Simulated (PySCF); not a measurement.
# SiH3Cl (chlorosilane): B3LYP/6-31G(d) (spherical functions)

What is the energy change on altering one bond length of SiH3Cl (chlorosilane) at B3LYP/6-31G* (spherical functions)? The job is set up through a Python script.

Program for the calculation: PySCF 2.14.0.

3 further runs of the same task are left out: 3 set aside as unsound or not needed. Runs told in other sessions of the task aren't counted.

**Measured values to compare with.**

NIST CCCBDB quotes, for the gas: dipole moment 1.31 D.

The runs below are set against these values where they give the same quantity.

### 1 The molecule

The species is SiH3Cl (5 atoms), meant as a singlet with charge 0. SMILES: `[SiH3]Cl`. Geometry: relaxed at PBE0-D4/def2-TZVP.

Bond lengths: Si1–Cl2 2.054 Å, Si1–H3 1.481 Å, Si1–H4 1.481 Å, Si1–H5 1.481 Å. Angles: Cl2–Si1–H3 108.5°, Cl2–Si1–H4 108.5°, Cl2–Si1–H5 108.5°, H3–Si1–H4 110.4°, H3–Si1–H5 110.4°, H4–Si1–H5 110.4°.

### 2 A single-point energy at B3LYP/6-31G(d) (spherical functions)

job.py reads:

```python
# [SiH3]Cl
from pyscf import gto, dft

mol = gto.M(
    atom=[
    ('Si', (-0.112000, 0.018600, -0.030900)),
    ('Cl', (1.838300, -0.513500, 0.329900)),
    ('H', (-0.950900, -0.488300, 1.079100)),
    ('H', (-0.534700, -0.585700, -1.314900)),
    ('H', (-0.190800, 1.495400, -0.104700)),
],
    verbose=4,
    basis='6-31g*',
    max_memory=1860,
)

mf = dft.RKS(mol, xc='b3lyp')
mf.conv_tol = 1e-10
mf.grids.level = 5
mf.kernel()
if not mf.converged:
    mf = mf.newton().run(mf.mo_coeff, mf.mo_occ)

etot = mf.e_tot
print('E(%s) = %.9f' % ('B3LYP', etot))
```

On the command line:

```bash
$ OMP_NUM_THREADS=1 python job.py
```

The program printed:

```text
PySCF version 2.14.0

[INPUT] num. atoms = 5
[INPUT] num. electrons = 34
[INPUT] charge = 0
[INPUT] spin (= nelec alpha-beta = 2S) = 0
[INPUT] symmetry False subgroup None
[INPUT] Mole.unit = angstrom
[INPUT] Symbol           X                Y                Z      unit          X                Y                Z       unit  Magmom
[INPUT]  1 Si    -0.112000000000   0.018600000000  -0.030900000000 AA   -0.211649325951   0.035148905917  -0.058392537249 Bohr   0.0
[INPUT]  2 Cl     1.838300000000  -0.513500000000   0.329900000000 AA    3.473883534788  -0.970374364964   0.623420648494 Bohr   0.0
[INPUT]  3 H     -0.950900000000  -0.488300000000   1.079100000000 AA   -1.796940571849  -0.922753266625   2.039203461018 Bohr   0.0
[INPUT]  4 H     -0.534700000000  -0.585700000000  -1.314900000000 AA   -1.010436558805  -1.106812591158  -2.484800881191 Bohr   0.0
[INPUT]  5 H     -0.190800000000   1.495400000000  -0.104700000000 AA   -0.360559744567   2.825896446675  -0.197854325242 Bohr   0.0

nuclear repulsion = 86.3372182574061
number of shells = 22
number of NR pGTOs = 114
number of NR cGTOs = 42
basis = 6-31g*
ecp = {}

******** <class 'pyscf.dft.rks.RKS'> ********
method = RKS
initial guess = minao
damping factor = 0
level_shift factor = 0
DIIS = <class 'pyscf.scf.diis.CDIIS'>
diis_start_cycle = 1
diis_space = 8
diis_damp = 0
SCF conv_tol = 1e-10
SCF conv_tol_grad = None
SCF max_cycles = 50
direct_scf = True
direct_scf_tol = 1e-13
XC library pyscf.dft.libxc version 7.0.0
    S. Lehtola, C. Steigemann, M. J.T. Oliveira, and M. A.L. Marques.,  SoftwareX 7, 1–5 (2018)
XC functionals = b3lyp
    P. J. Stephens, F. J. Devlin, C. F. Chabalowski, and M. J. Frisch.,  J. Phys. Chem. 98, 11623 (1994)
radial grids:
    Treutler-Ahlrichs [JCP 102, 346 (1995); DOI:10.1063/1.469408] (M4) radial grids

becke partition: Becke, JCP 88, 2547 (1988); DOI:10.1063/1.454033
pruning grids: <function nwchem_prune>
grids dens level: 5
symmetrized grids: False
atomic radii adjust function: <function treutler_atomic_radii_adjust>
small_rho_cutoff = 0
Set gradient conv threshold to 1e-05
Initial guess from minao.
tot grids = 157224
init E= -751.450417023926
  HOMO = -0.346066484723178  LUMO = -0.0357278180582301  gap/eV = 8.44475
cycle= 1 E= -751.508858856095  delta_E= -0.0584  |g|= 0.228  |ddm|= 1.82
  HOMO = -0.281466600602758  LUMO = -0.0140071080496322  gap/eV = 7.27794
cycle= 2 E= -751.50522604695  delta_E= 0.00363  |g|= 0.253  |ddm|= 0.67
  HOMO = -0.318561670514693  LUMO = -0.00833256876676813  gap/eV = 8.44176
cycle= 3 E= -751.525816120693  delta_E= -0.0206  |g|= 0.00967  |ddm|= 0.367
  HOMO = -0.318139714134846  LUMO = -0.00898023902458966  gap/eV = 8.41266
cycle= 4 E= -751.525853425859  delta_E= -3.73e-05  |g|= 0.00192  |ddm|= 0.0184
  HOMO = -0.31844744749307  LUMO = -0.00896666493020093  gap/eV = 8.42140
cycle= 5 E= -751.525854741145  delta_E= -1.32e-06  |g|= 0.000257  |ddm|= 0.00327
  HOMO = -0.318367525847356  LUMO = -0.00888510707285262  gap/eV = 8.42145
cycle= 6 E= -751.525854765921  delta_E= -2.48e-08  |g|= 6.68e-05  |ddm|= 0.000529
  HOMO = -0.318374579684664  LUMO = -0.00889668587715797  gap/eV = 8.42132
cycle= 7 E= -751.525854767298  delta_E= -1.38e-09  |g|= 1.79e-05  |ddm|= 9.95e-05
  HOMO = -0.318371112401146  LUMO = -0.00889602052641969  gap/eV = 8.42125
cycle= 8 E= -751.525854767402  delta_E= -1.04e-10  |g|= 1.36e-06  |ddm|= 2.24e-05
  HOMO = -0.318371199777715  LUMO = -0.00889610173429967  gap/eV = 8.42125
cycle= 9 E= -751.525854767401  delta_E= 1.14e-12  |g|= 8.52e-08  |ddm|= 1.83e-06
  HOMO = -0.318371178578717  LUMO = -0.00889609926749335  gap/eV = 8.42125
Extra cycle  E= -751.525854767401  delta_E= -1.14e-13  |g|= 3.32e-08  |ddm|= 2.25e-07
converged SCF energy = -751.525854767401
E(B3LYP) = -751.525854767
```

It took 4.2 s on 1 thread of Arm Neoverse V2, shared host; peak memory 0.26 GiB.

### 3 The distorted shape

calc.py reads:

```python
from pyscf import gto, dft

mol = gto.Mole()
mol.atom = '''
Si    -0.032961    -3.313691     0.108958
Cl     3.652572    -4.319215     0.790771
H     -1.618252    -4.271594     2.206554
H     -0.831748    -4.455653    -2.317451
H     -0.360560     2.825896    -0.197854
'''
mol.verbose = 3
mol.unit = 'bohr'
mol.charge = 0
mol.max_memory = 1860
mol.basis = '6-31g*'
mol.build()

mf = dft.RKS(mol)
mf.xc = 'b3lyp'
mf.grids.level = 5
mf.conv_tol = 1e-10
mf.kernel()
if not mf.converged:
    mf = mf.newton().run(mf.mo_coeff, mf.mo_occ)

etot = mf.e_tot
print('E(%s) = %.9f' % ('B3LYP', etot))
```

On the command line:

```bash
$ OMP_NUM_THREADS=1 python calc.py
```

The program printed:

```text
converged SCF energy = -751.36238655359
E(B3LYP) = -751.362386554
```

Wall time 5.1 s (1 thread of Arm Neoverse V2, shared host); peak memory 0.26 GiB.

### 4 Summary of results

Level: B3LYP/6-31G* (spherical functions).

| quantity | value |
| --- | --- |
| first shape: total energy | -751.52585 Eh |
| first shape: dipole moment | 1.68 D |
| first shape: HOMO energy | -8.66 eV |
| first shape: LUMO energy | -0.24 eV |
| first shape: HOMO–LUMO gap | 8.42 eV |
| distorted shape: total energy | -751.36239 Eh |
| distorted shape: dipole moment | 2.11 D |
| distorted shape: HOMO energy | -6.48 eV |
| distorted shape: LUMO energy | -4.05 eV |
| distorted shape: HOMO–LUMO gap | 2.43 eV |
| energy change with the Si1–H5 bond stretched from 1.481 to 3.258 Å | 4.448 eV |

What this shows: One bond (distorted shape) is far stretched, which a spin-restricted single reference describes badly; a broken-symmetry solution may lie lower. With the Si1–H5 bond stretched from 1.481 to 3.258 Å the energy rises by 4.45 eV (103 kcal/mol). The first shape isn't relaxed at this level, so the change isn't measured from a minimum. A restricted reference can't describe the breaking bond well at this length. The measured dipole moment is 1.31 D (NIST CCCBDB); the computed value is 0.37 D (28 %) too high.
